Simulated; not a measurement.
**Born effective charge (magnitude) of some rock-salt solids**

Method: PBE (PAW). References are measured values at room or unstated temperature, uncorrected unless marked, so that the deviations hold thermal and zero-point effects besides the level's error.

Values in e.

| solid | reference | PBE | deviation (%) |
|---|---|---|---|
| rock-salt NaCl | 1.1 | 1.11 | +0.9 |
| rock-salt CaO | 2.26 | 2.35 | +4.0 |
| rock-salt LiF | 1.04 | 1.05 | +1.0 |
| rock-salt MgO | 1.96 (1.96–2.02) | 2.00 | +2.0 |
| rock-salt NaF | 1.02 | 1.02 | 0.0 |
| rock-salt LiCl | 1.23 | 1.19 | -3.3 |
| rock-salt SrO | 2.47 (2.34–2.47) | 2.44 | -1.2 |
| rock-salt BaO | 2.69 (2.69–2.97) | 2.73 | +1.5 |

Over these 8 solids the mean deviation is +0.6 %, the mean absolute deviation 1.7 % (median 1.4 %), and the worst case rock-salt CaO at +4.0 %; the value is above the reference in 5 of 8 cases.

Spin–orbit coupling is left out, also for the solids with elements from indium on (rock-salt BaO); its size isn't shown.

Brackets give the range of the sources taken for a reference, where it is wide; it can hold other temperatures.

Differences are worked out from the printed values.

Each level is taken at its own relaxed cell. The program's density-functional and Hartree–Fock values are scalar-relativistic unless marked +SOC, with PAW data made under PBE.

Not in this set, of the rock-salt solids with a reference value in our tables and a result at some level: 1 for sources at odds. These can be a level's best or worst cases. Solids without a released value at any level aren't counted. Layered and molecular crystals are counted apart.

References as tabulated in Posternak et al. (1997), arXiv:cond-mat/9702086; arXiv:2311.05107; Shukla (2000), arXiv:cond-mat/0002285.
